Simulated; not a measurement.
Question: FeAs$_{2}$ in space group Pnnm (No. 58; Fe on 2a, As on 4g) is relaxed with the unnamed program at the PBE level (PAW). What lattice parameters of the conventional cell result?

Answer: a = 5.303 Å, b = 5.989 Å, c = 2.887 Å.

Question: Give the free coordinates with the occupied sites.

Answer: In one choice of origin and axes:

```tsv
atom	site	symmetry	x	y	z
Fe	2a	..2/m	0.0000	0.0000	0.0000
As	4g	..m	0.1790	0.3610	0.0000
```

Question: Is it a metal or does it have a gap at this level?

Answer: A gap of 0.27 eV, indirect.

Measured, for comparison: gap (eV) 0.22 [transport: resistivity; temperature not stated; as given in A. Pishtshev, P. Rubin, Physical review. B. (2016), arXiv:1603.02958] against 0.27 (no spin–orbit coupling). The calculation is for a static lattice.

The workflow started from an entry of the Crystallography Open Database (COD). Whether it is the stable phase at ambient conditions was not checked. The cell was relaxed with PBE under the symmetry of its start; whether a distortion lowers the energy is not shown. The workflow began spin-polarised and lost its moments. Scalar-relativistic: spin–orbit coupling is off unless named, which matters more the heavier the elements.

Potentials: the later of the program's two PAW sets.
